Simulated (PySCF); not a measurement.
**PF₃: core binding energies at several levels of theory**

Aim: compute the core binding energies of PF₃ (`FP(F)F`) at several levels, and see how far they spread and what each costs.

Programs: PySCF 2.14.0, with density-fitted response routines of our own. Each step states its level of theory. These are calculated values for one molecule in the gas phase, unless marked as measured. Atoms are numbered from 0 throughout.

**Experimental background.**

Zheng, Zhang, Jin, Southworth, Cheng, Phys. Chem. Chem. Phys. 2022, 24, 13587 reports, for the gas: P1s binding energy of P1 2156.4 eV.

From Beach, A photoelectron spectroscopic study of bonding in inorganic and organometallic compounds, PhD thesis, LBL 1985, for the gas: F1s binding energy of F0 694.09 eV.

The runs below are set against these values where they give the same quantity.

## (1) The starting structure

4 atoms, charge 0, multiplicity 1; geometry from: GFN2-xTB. The atoms were then displaced at random by about 0.01 Å, so the start is not that level's minimum.

Bonds of the start (Å): F0–P1 1.59, P1–F2 1.59, P1–F3 1.59.

## (2) Geometry optimisation at PBE0-D3(BJ)/def2-SVP

What the job is given:

```
{"job": {"xc": "PBE0", "basis": "def2-SVP", "d3": "d3bj", "grid": 1, "shake": 0.01, "kind": "geom"}, "charge": 0, "multiplicity": 1}
F     -0.816140    -1.080330    -0.216170
P     -0.003480    -0.003570     0.634670
F      1.316520    -0.199930    -0.228020
F     -0.458910     1.258460    -0.223480
```

Command:

```
$ OMP_NUM_THREADS=1 python probes_run.py task.json out
```

One launch serves the whole session: the jobs run in the order shown.

What it wrote:

```text
step   0  E = -640.20616800  max force = 0.022659
step   1  E = -640.20892151  max force = 0.007067
step   2  E = -640.20914091  max force = 0.006424
step   3  E = -640.20927621  max force = 0.001112
step   4  E = -640.20928998  max force = 0.000211
optimisation converged
```

Run time: 4.5 s. Hardware: 1 thread of Arm Neoverse V1, shared host; peak memory 0.28 GiB.

Along the way:

```csv
step,energy from step 0 (eV),largest force component (eV/Å)
0,0.0000,1.1652
1,-0.0749,0.3634
2,-0.0809,0.3303
3,-0.0846,0.0572
4,-0.0850,0.0109
```

Close pairs (by a distance rule), those that changed most:

```csv
bond,before (Å),after (Å),change (Å)
P1–F2,1.589,1.596,+0.007
P1–F3,1.593,1.596,+0.004
F0–P1,1.595,1.596,+0.001
```

The final coordinates are the input of the step that follows.

```csv
at the end point,value
point group (found at 0.08 Å tolerance),C3v
"rotational constants (GHz, main isotopes)","7.523, 7.506, 4.631"
dipole moment (D),1.30
```

## (3) Core holes by ΔSCF: SCAN, X2C

What the job is given:

```
{"job": {"kind": "xps"}, "charge": 0, "multiplicity": 1}
F     -0.826552    -1.064937    -0.378049
P      0.017653    -0.107084     0.579081
F      1.378947    -0.138172    -0.253245
F     -0.532052     1.282202     0.017144
```

Method: delta-SCF UKS SCAN, pcX-2 on the ionised atom, pcseg-1 elsewhere, spin-free X2C.

What it wrote:

```text
ground state, core basis on atom 0 (F), 91 functions
  cycle   1  E = -641.79259168  |g| = 8.28e-01
  cycle   2  E = -641.46775438  |g| = 1.66e+00
  cycle   3  E = -641.90125909  |g| = 7.32e-02
  cycle   4  E = -641.90126281  |g| = 8.06e-02
  cycle   5  E = -641.90223353  |g| = 8.95e-03
  cycle   6  E = -641.90224580  |g| = 1.91e-03
  cycle   7  E = -641.90224885  |g| = 1.12e-03
  cycle   8  E = -641.90224665  |g| = 3.71e-04
  E(ground) = -641.91465895 Eh
hole in F 1s of atom 0
  cycle   1  E = -615.50309813  |g| = 2.59e+00
  cycle   2  E = -615.35382524  |g| = 2.19e+00
  cycle   3  E = -616.31346822  |g| = 5.00e-01
  cycle   4  E = -616.31137530  |g| = 4.94e-01
  cycle   5  E = -616.39458533  |g| = 4.88e-02
  cycle   6  E = -616.39554433  |g| = 1.41e-02
  cycle   7  E = -616.39566076  |g| = 2.39e-03
  cycle   8  E = -616.39566318  |g| = 1.26e-03
  cycle   9  E = -616.39566404  |g| = 9.98e-04
  cycle  10  E = -616.39566474  |g| = 1.85e-04
  E(ion) = -616.41542181 Eh   <S^2> = 0.7577   hole on atom = 1.000   binding energy = 693.870 eV
ground state, core basis on atom 1 (P), 102 functions
  cycle   1  E = -642.00296614  |g| = 3.60e-01
  cycle   2  E = -641.99946710  |g| = 1.86e-01
  cycle   3  E = -641.99696719  |g| = 2.19e-01
  cycle   4  E = -642.00476619  |g| = 1.82e-02
  cycle   5  E = -642.00480407  |g| = 7.62e-03
  cycle   6  E = -642.00481362  |g| = 6.96e-04
  cycle   7  E = -642.00481259  |g| = 1.87e-04
  E(ground) = -641.98010607 Eh
hole in P 1s of atom 1
  cycle   1  E = -561.68834338  |g| = 4.71e+00
  cycle   2  E = -561.35639389  |g| = 2.56e+00
  cycle   3  E = -561.59312993  |g| = 1.73e+00
  cycle   4  E = -562.73337401  |g| = 3.37e-01
  cycle   5  E = -562.76202449  |g| = 9.11e-02
  cycle   6  E = -562.76512368  |g| = 1.23e-02
  cycle   7  E = -562.76515340  |g| = 8.20e-03
  cycle   8  E = -562.76516822  |g| = 5.28e-03
  cycle   9  E = -562.76517754  |g| = 8.31e-04
  cycle  10  E = -562.76517719  |g| = 8.52e-05
  E(ion) = -562.74688550 Eh   <S^2> = 0.7515   hole on atom = 1.000   binding energy = 2156.046 eV
hole in P 2p of atom 1
  cycle   1  E = -636.44219353  |g| = 1.38e+00
  cycle   2  E = -636.03193236  |g| = 1.57e+00
  cycle   3  E = -636.56184048  |g| = 7.80e-01
  cycle   4  E = -636.77330852  |g| = 8.31e-02
  cycle   5  E = -636.77479489  |g| = 2.89e-02
  cycle   6  E = -636.77512349  |g| = 5.26e-03
  cycle   7  E = -636.77511508  |g| = 7.16e-03
  cycle   8  E = -636.77513365  |g| = 1.23e-03
  cycle   9  E = -636.77513146  |g| = 3.41e-04
  E(ion) = -636.76469421 Eh   <S^2> = 0.7526   hole on atom = 1.002   binding energy = 141.919 eV
  2p3/2 = 141.776 eV   2p1/2 = 142.687 eV
```

It took 4.2 s on 1 thread of Arm Neoverse V1, shared host; peak memory 0.31 GiB.

The holes in one table. −ε is the ground-state orbital energy:

```csv
hole,stands for,environment,ΔSCF (eV; 2p as the shell's mean),−ε (eV),⟨S²⟩,measured (eV)
F1s on F0,"F0, F2, F3",fluorine bonded to P,693.87,667.9,0.758,694.09
P1s on P1,P1,phosphorus bonded to 3 F,2156.05,2097.0,0.752,2156.40
P2p on P1,P1,phosphorus bonded to 3 F,142.08,129.6,0.753,–
```

Measured: gas; Zheng, Zhang, Jin, Southworth, Cheng, Phys. Chem. Chem. Phys. 2022, 24, 13587; gas; Beach, A photoelectron spectroscopic study of bonding in inorganic and organometallic compounds, PhD thesis, LBL 1985.

Each hole run stands for the others of its class of like atoms.

With the spin-orbit splitting: P1 2p3/2 141.78, 2p1/2 142.69 eV. The table gives each 2p level as the mean over the whole 2p shell (two parts 2p3/2, one part 2p1/2), which differs a little from the single hole in the log.

## (4) Core holes by ΔSCF: r2SCAN, X2C

The job, as its differences from that of step 3:

```diff
@@ -1,2 +1,2 @@
-{"job": {"kind": "xps"}, "charge": 0, "multiplicity": 1}
+{"job": {"kind": "xps", "xc": "r2SCAN"}, "charge": 0, "multiplicity": 1}
 F     -0.826552    -1.064937    -0.378049
```

With the program's defaults for keys left out, this is: delta-SCF UKS r2SCAN, pcX-2 on the ionised atom, pcseg-1 elsewhere, spin-free X2C.

What it wrote:

```text
ground state, core basis on atom 0 (F), 91 functions
  cycle   1  E = -641.69514398  |g| = 7.83e-01
  cycle   2  E = -641.42603412  |g| = 1.51e+00
  cycle   3  E = -641.79585674  |g| = 5.97e-02
  cycle   4  E = -641.79589121  |g| = 6.40e-02
  cycle   5  E = -641.79652801  |g| = 8.03e-03
  cycle   6  E = -641.79653781  |g| = 1.45e-03
  cycle   7  E = -641.79653692  |g| = 1.79e-04
  E(ground) = -641.79873277 Eh
hole in F 1s of atom 0
  cycle   1  E = -615.40241407  |g| = 2.59e+00
  cycle   2  E = -615.25349751  |g| = 2.21e+00
  cycle   3  E = -616.23004084  |g| = 4.66e-01
  cycle   4  E = -616.22573016  |g| = 4.64e-01
  cycle   5  E = -616.30038416  |g| = 4.30e-02
  cycle   6  E = -616.30113897  |g| = 1.02e-02
  cycle   7  E = -616.30120239  |g| = 1.69e-03
  cycle   8  E = -616.30120445  |g| = 1.07e-03
  cycle   9  E = -616.30120354  |g| = 5.62e-04
  cycle  10  E = -616.30120351  |g| = 1.18e-04
  E(ion) = -616.30357281 Eh   <S^2> = 0.7572   hole on atom = 1.000   binding energy = 693.759 eV
ground state, core basis on atom 1 (P), 102 functions
  cycle   1  E = -641.86825012  |g| = 3.83e-01
  cycle   2  E = -641.86454623  |g| = 1.95e-01
  cycle   3  E = -641.86294642  |g| = 2.14e-01
  cycle   4  E = -641.87056471  |g| = 2.06e-02
  cycle   5  E = -641.87061631  |g| = 8.72e-03
  cycle   6  E = -641.87063055  |g| = 6.14e-04
  cycle   7  E = -641.87063133  |g| = 1.25e-04
  E(ground) = -641.86997731 Eh
hole in P 1s of atom 1
  cycle   1  E = -561.58013072  |g| = 4.71e+00
  cycle   2  E = -561.27983526  |g| = 2.52e+00
  cycle   3  E = -561.53802747  |g| = 1.68e+00
  cycle   4  E = -562.61525405  |g| = 3.49e-01
  cycle   5  E = -562.64849471  |g| = 9.10e-02
  cycle   6  E = -562.65180066  |g| = 9.93e-03
  cycle   7  E = -562.65182572  |g| = 2.64e-03
  cycle   8  E = -562.65182647  |g| = 2.69e-03
  cycle   9  E = -562.65182779  |g| = 2.95e-04
  E(ion) = -562.65198544 Eh   <S^2> = 0.7519   hole on atom = 1.000   binding energy = 2155.631 eV
hole in P 2p of atom 1
  cycle   1  E = -636.32612845  |g| = 1.36e+00
  cycle   2  E = -635.95451554  |g| = 1.53e+00
  cycle   3  E = -636.46348177  |g| = 7.35e-01
  cycle   4  E = -636.65406082  |g| = 7.40e-02
  cycle   5  E = -636.65530863  |g| = 2.68e-02
  cycle   6  E = -636.65560774  |g| = 3.05e-03
  cycle   7  E = -636.65560831  |g| = 2.36e-03
  cycle   8  E = -636.65561014  |g| = 7.37e-04
  cycle   9  E = -636.65560973  |g| = 9.92e-05
  E(ion) = -636.65508841 Eh   <S^2> = 0.7523   hole on atom = 1.002   binding energy = 141.904 eV
  2p3/2 = 141.732 eV   2p1/2 = 142.633 eV
```

Wall time 4.1 s (1 thread of Arm Neoverse V1, shared host); peak memory 0.31 GiB.

The holes in one table. −ε is the ground-state orbital energy:

```csv
hole,stands for,environment,ΔSCF (eV; 2p as the shell's mean),−ε (eV),⟨S²⟩,measured (eV)
F1s on F0,"F0, F2, F3",fluorine bonded to P,693.76,668.0,0.757,694.09
P1s on P1,P1,phosphorus bonded to 3 F,2155.63,2098.2,0.752,2156.40
P2p on P1,P1,phosphorus bonded to 3 F,142.03,129.2,0.752,–
```

Measured: gas; Zheng, Zhang, Jin, Southworth, Cheng, Phys. Chem. Chem. Phys. 2022, 24, 13587; gas; Beach, A photoelectron spectroscopic study of bonding in inorganic and organometallic compounds, PhD thesis, LBL 1985.

Each hole run stands for the others of its class of like atoms.

With the spin-orbit splitting: P1 2p3/2 141.73, 2p1/2 142.63 eV. The table gives each 2p level as the mean over the whole 2p shell (two parts 2p3/2, one part 2p1/2), which differs a little from the single hole in the log.

## (5) Core-electron binding energies: B3LYP, X2C

What the job is given:

```
{"job": {"kind": "xps", "xc": "B3LYP"}, "charge": 0, "multiplicity": 1}
F     -0.826552    -1.064937    -0.378049
P      0.017653    -0.107084     0.579081
F      1.378947    -0.138172    -0.253245
F     -0.532052     1.282202     0.017144
```

With the program's defaults for keys left out, this is: delta-SCF UKS B3LYP, pcX-2 on the ionised atom, pcseg-1 elsewhere, spin-free X2C.

What it wrote:

```text
ground state, core basis on atom 0 (F), 91 functions
  cycle   1  E = -641.85978673  |g| = 8.18e-01
  cycle   2  E = -641.65878410  |g| = 1.41e+00
  cycle   3  E = -641.97187864  |g| = 5.19e-02
  cycle   4  E = -641.97210471  |g| = 4.07e-02
  cycle   5  E = -641.97233850  |g| = 9.23e-03
  cycle   6  E = -641.97235146  |g| = 8.76e-04
  cycle   7  E = -641.97235223  |g| = 1.32e-04
  E(ground) = -641.97177446 Eh
hole in F 1s of atom 0
  cycle   1  E = -615.58709190  |g| = 2.60e+00
  cycle   2  E = -615.56190902  |g| = 2.15e+00
  cycle   3  E = -616.44902957  |g| = 3.59e-01
  cycle   4  E = -616.45296112  |g| = 3.15e-01
  cycle   5  E = -616.48571424  |g| = 2.37e-02
  cycle   6  E = -616.48591640  |g| = 4.17e-03
  cycle   7  E = -616.48592487  |g| = 5.83e-04
  cycle   8  E = -616.48592525  |g| = 2.13e-04
  E(ion) = -616.48572426 Eh   <S^2> = 0.7552   hole on atom = 1.000   binding energy = 693.511 eV
ground state, core basis on atom 1 (P), 102 functions
  cycle   1  E = -642.04453654  |g| = 2.19e-01
  cycle   2  E = -642.04359502  |g| = 1.32e-01
  cycle   3  E = -642.04483343  |g| = 9.02e-02
  cycle   4  E = -642.04611253  |g| = 1.26e-02
  cycle   5  E = -642.04613280  |g| = 3.81e-03
  cycle   6  E = -642.04613460  |g| = 3.19e-04
  E(ground) = -642.04493913 Eh
hole in P 1s of atom 1
  cycle   1  E = -561.79290026  |g| = 4.75e+00
  cycle   2  E = -561.79218086  |g| = 2.36e+00
  cycle   3  E = -562.13511026  |g| = 1.41e+00
  cycle   4  E = -562.84057247  |g| = 3.14e-01
  cycle   5  E = -562.86873668  |g| = 5.60e-02
  cycle   6  E = -562.86996612  |g| = 6.02e-03
  cycle   7  E = -562.86997564  |g| = 1.56e-03
  cycle   8  E = -562.86997600  |g| = 1.37e-03
  cycle   9  E = -562.86997640  |g| = 1.57e-04
  E(ion) = -562.86881941 Eh   <S^2> = 0.7514   hole on atom = 1.000   binding energy = 2154.492 eV
hole in P 2p of atom 1
  cycle   1  E = -636.50388919  |g| = 1.36e+00
  cycle   2  E = -636.31809248  |g| = 1.35e+00
  cycle   3  E = -636.70971450  |g| = 6.00e-01
  cycle   4  E = -636.83033152  |g| = 5.98e-02
  cycle   5  E = -636.83123848  |g| = 1.74e-02
  cycle   6  E = -636.83136588  |g| = 1.41e-03
  cycle   7  E = -636.83136753  |g| = 7.91e-04
  cycle   8  E = -636.83136688  |g| = 5.80e-04
  cycle   9  E = -636.83136711  |g| = 8.39e-05
  E(ion) = -636.83021550 Eh   <S^2> = 0.7522   hole on atom = 1.002   binding energy = 141.900 eV
  2p3/2 = 141.721 eV   2p1/2 = 142.618 eV
```

It took 5.1 s on 1 thread of Arm Neoverse V1, shared host; peak memory 0.36 GiB.

Binding energies by hole, beside the orbital energy of the ground state; the difference holds orbital relaxation and, for a density functional, its self-interaction error:

```csv
hole,stands for,environment,ΔSCF (eV; 2p as the shell's mean),−ε (eV),⟨S²⟩,measured (eV)
F1s on F0,"F0, F2, F3",fluorine bonded to P,693.51,673.3,0.755,694.09
P1s on P1,P1,phosphorus bonded to 3 F,2154.49,2106.7,0.751,2156.40
P2p on P1,P1,phosphorus bonded to 3 F,142.02,132.0,0.752,–
```

Measured: gas; Zheng, Zhang, Jin, Southworth, Cheng, Phys. Chem. Chem. Phys. 2022, 24, 13587; gas; Beach, A photoelectron spectroscopic study of bonding in inorganic and organometallic compounds, PhD thesis, LBL 1985.

Each hole run stands for the others of its class of like atoms.

With the spin-orbit splitting: P1 2p3/2 141.72, 2p1/2 142.62 eV. The table gives each 2p level as the mean over the whole 2p shell (two parts 2p3/2, one part 2p1/2), which differs a little from the single hole in the log.

## (6) X-ray photoelectron lines: PBE0, X2C

What the job is given:

```
{"job": {"kind": "xps", "xc": "PBE0"}, "charge": 0, "multiplicity": 1}
F     -0.826552    -1.064937    -0.378049
P      0.017653    -0.107084     0.579081
F      1.378947    -0.138172    -0.253245
F     -0.532052     1.282202     0.017144
```

With the program's defaults for keys left out, this is: delta-SCF UKS PBE0, pcX-2 on the ionised atom, pcseg-1 elsewhere, spin-free X2C.

What it wrote:

```text
ground state, core basis on atom 0 (F), 91 functions
  cycle   1  E = -641.43783168  |g| = 7.52e-01
  cycle   2  E = -641.31085777  |g| = 1.19e+00
  cycle   3  E = -641.53502653  |g| = 4.72e-02
  cycle   4  E = -641.53529104  |g| = 2.82e-02
  cycle   5  E = -641.53539574  |g| = 9.05e-03
  cycle   6  E = -641.53540963  |g| = 5.56e-04
  cycle   7  E = -641.53540892  |g| = 1.27e-04
  E(ground) = -641.53485344 Eh
hole in F 1s of atom 0
  cycle   1  E = -615.16735261  |g| = 2.60e+00
  cycle   2  E = -615.23938514  |g| = 2.04e+00
  cycle   3  E = -616.04050411  |g| = 3.23e-01
  cycle   4  E = -616.04687455  |g| = 2.64e-01
  cycle   5  E = -616.06997503  |g| = 2.01e-02
  cycle   6  E = -616.07011709  |g| = 3.25e-03
  cycle   7  E = -616.07012272  |g| = 6.03e-04
  cycle   8  E = -616.07012347  |g| = 2.19e-04
  E(ion) = -616.06992235 Eh   <S^2> = 0.7559   hole on atom = 1.000   binding energy = 692.936 eV
ground state, core basis on atom 1 (P), 102 functions
  cycle   1  E = -641.60762528  |g| = 2.65e-01
  cycle   2  E = -641.60640705  |g| = 1.40e-01
  cycle   3  E = -641.60749907  |g| = 1.09e-01
  cycle   4  E = -641.60937840  |g| = 1.05e-02
  cycle   5  E = -641.60939190  |g| = 3.45e-03
  cycle   6  E = -641.60939313  |g| = 2.31e-04
  E(ground) = -641.60825851 Eh
hole in P 1s of atom 1
  cycle   1  E = -561.38387903  |g| = 4.75e+00
  cycle   2  E = -561.56591814  |g| = 2.18e+00
  cycle   3  E = -561.87838104  |g| = 1.26e+00
  cycle   4  E = -562.43984671  |g| = 2.66e-01
  cycle   5  E = -562.46064657  |g| = 4.03e-02
  cycle   6  E = -562.46127639  |g| = 4.79e-03
  cycle   7  E = -562.46128378  |g| = 1.19e-03
  cycle   8  E = -562.46128426  |g| = 9.69e-04
  cycle   9  E = -562.46128439  |g| = 1.81e-04
  E(ion) = -562.46016630 Eh   <S^2> = 0.7515   hole on atom = 1.000   binding energy = 2153.729 eV
hole in P 2p of atom 1
  cycle   1  E = -636.07762486  |g| = 1.36e+00
  cycle   2  E = -635.97838790  |g| = 1.23e+00
  cycle   3  E = -636.30512092  |g| = 5.43e-01
  cycle   4  E = -636.40427849  |g| = 4.95e-02
  cycle   5  E = -636.40492359  |g| = 1.37e-02
  cycle   6  E = -636.40500220  |g| = 1.18e-03
  cycle   7  E = -636.40500346  |g| = 6.93e-04
  cycle   8  E = -636.40500361  |g| = 5.50e-04
  cycle   9  E = -636.40500302  |g| = 1.13e-04
  E(ion) = -636.40388486 Eh   <S^2> = 0.7526   hole on atom = 1.002   binding energy = 141.618 eV
  2p3/2 = 141.438 eV   2p1/2 = 142.332 eV
```

Run time: 5 s. Hardware: 1 thread of Arm Neoverse V1, shared host; peak memory 0.36 GiB.

The holes in one table. −ε is the ground-state orbital energy:

```csv
hole,stands for,environment,ΔSCF (eV; 2p as the shell's mean),−ε (eV),⟨S²⟩,measured (eV)
F1s on F0,"F0, F2, F3",fluorine bonded to P,692.94,675.7,0.756,694.09
P1s on P1,P1,phosphorus bonded to 3 F,2153.73,2110.9,0.752,2156.40
P2p on P1,P1,phosphorus bonded to 3 F,141.74,132.9,0.753,–
```

Measured: gas; Zheng, Zhang, Jin, Southworth, Cheng, Phys. Chem. Chem. Phys. 2022, 24, 13587; gas; Beach, A photoelectron spectroscopic study of bonding in inorganic and organometallic compounds, PhD thesis, LBL 1985.

Each hole run stands for the others of its class of like atoms.

With the spin-orbit splitting: P1 2p3/2 141.44, 2p1/2 142.33 eV. The table gives each 2p level as the mean over the whole 2p shell (two parts 2p3/2, one part 2p1/2), which differs a little from the single hole in the log.

## (7) Core holes by ΔSCF: PBE, X2C

What the job is given:

```
{"job": {"kind": "xps", "xc": "PBE"}, "charge": 0, "multiplicity": 1}
F     -0.826552    -1.064937    -0.378049
P      0.017653    -0.107084     0.579081
F      1.378947    -0.138172    -0.253245
F     -0.532052     1.282202     0.017144
```

With the program's defaults for keys left out, this is: delta-SCF UKS PBE, pcX-2 on the ionised atom, pcseg-1 elsewhere, spin-free X2C.

What it wrote:

```text
ground state, core basis on atom 0 (F), 91 functions
  cycle   1  E = -641.42033994  |g| = 7.93e-01
  cycle   2  E = -641.02355454  |g| = 1.75e+00
  cycle   3  E = -641.52414665  |g| = 8.10e-02
  cycle   4  E = -641.52410132  |g| = 9.16e-02
  cycle   5  E = -641.52539791  |g| = 1.14e-02
  cycle   6  E = -641.52542431  |g| = 2.17e-03
  cycle   7  E = -641.52542161  |g| = 2.77e-04
  E(ground) = -641.52473725 Eh
hole in F 1s of atom 0
  cycle   1  E = -615.16633808  |g| = 2.62e+00
  cycle   2  E = -614.79645501  |g| = 2.43e+00
  cycle   3  E = -615.96000307  |g| = 5.80e-01
  cycle   4  E = -615.93719673  |g| = 6.25e-01
  cycle   5  E = -616.07124148  |g| = 6.00e-02
  cycle   6  E = -616.07277301  |g| = 1.61e-02
  cycle   7  E = -616.07294094  |g| = 2.76e-03
  cycle   8  E = -616.07294316  |g| = 4.93e-04
  E(ion) = -616.07271673 Eh   <S^2> = 0.7547   hole on atom = 1.000   binding energy = 692.585 eV
ground state, core basis on atom 1 (P), 102 functions
  cycle   1  E = -641.59726252  |g| = 3.30e-01
  cycle   2  E = -641.59405984  |g| = 1.82e-01
  cycle   3  E = -641.59199320  |g| = 2.08e-01
  cycle   4  E = -641.59909000  |g| = 2.78e-02
  cycle   5  E = -641.59918751  |g| = 1.21e-02
  cycle   6  E = -641.59921112  |g| = 8.18e-04
  cycle   7  E = -641.59921103  |g| = 1.73e-04
  E(ground) = -641.59779485 Eh
hole in P 1s of atom 1
  cycle   1  E = -561.42687670  |g| = 4.79e+00
  cycle   2  E = -560.66169010  |g| = 2.90e+00
  cycle   3  E = -560.99784645  |g| = 1.95e+00
  cycle   4  E = -562.45647228  |g| = 4.48e-01
  cycle   5  E = -562.50716053  |g| = 1.49e-01
  cycle   6  E = -562.51601156  |g| = 1.94e-02
  cycle   7  E = -562.51610725  |g| = 5.24e-03
  cycle   8  E = -562.51610584  |g| = 5.79e-03
  cycle   9  E = -562.51611747  |g| = 7.77e-04
  cycle  10  E = -562.51611694  |g| = 4.23e-05
  E(ion) = -562.51473840 Eh   <S^2> = 0.7511   hole on atom = 1.000   binding energy = 2151.960 eV
hole in P 2p of atom 1
  cycle   1  E = -636.09234350  |g| = 1.37e+00
  cycle   2  E = -635.46137656  |g| = 1.79e+00
  cycle   3  E = -636.17200438  |g| = 8.46e-01
  cycle   4  E = -636.42180759  |g| = 9.81e-02
  cycle   5  E = -636.42393349  |g| = 3.81e-02
  cycle   6  E = -636.42455073  |g| = 4.67e-03
  cycle   7  E = -636.42455544  |g| = 3.19e-03
  cycle   8  E = -636.42455900  |g| = 8.36e-04
  cycle   9  E = -636.42455766  |g| = 5.32e-05
  E(ion) = -636.42318009 Eh   <S^2> = 0.7515   hole on atom = 1.002   binding energy = 140.808 eV
  2p3/2 = 140.641 eV   2p1/2 = 141.546 eV
```

Wall time 2.9 s (1 thread of Arm Neoverse V1, shared host); peak memory 0.36 GiB.

The holes in one table. −ε is the ground-state orbital energy:

```csv
hole,stands for,environment,ΔSCF (eV; 2p as the shell's mean),−ε (eV),⟨S²⟩,measured (eV)
F1s on F0,"F0, F2, F3",fluorine bonded to P,692.58,661.6,0.755,694.09
P1s on P1,P1,phosphorus bonded to 3 F,2151.96,2085.4,0.751,2156.40
P2p on P1,P1,phosphorus bonded to 3 F,140.94,126.4,0.752,–
```

Measured: gas; Zheng, Zhang, Jin, Southworth, Cheng, Phys. Chem. Chem. Phys. 2022, 24, 13587; gas; Beach, A photoelectron spectroscopic study of bonding in inorganic and organometallic compounds, PhD thesis, LBL 1985.

Each hole run stands for the others of its class of like atoms.

With the spin-orbit splitting: P1 2p3/2 140.64, 2p1/2 141.55 eV. The table gives each 2p level as the mean over the whole 2p shell (two parts 2p3/2, one part 2p1/2), which differs a little from the single hole in the log.

(Part 1 of 3 ends here.)
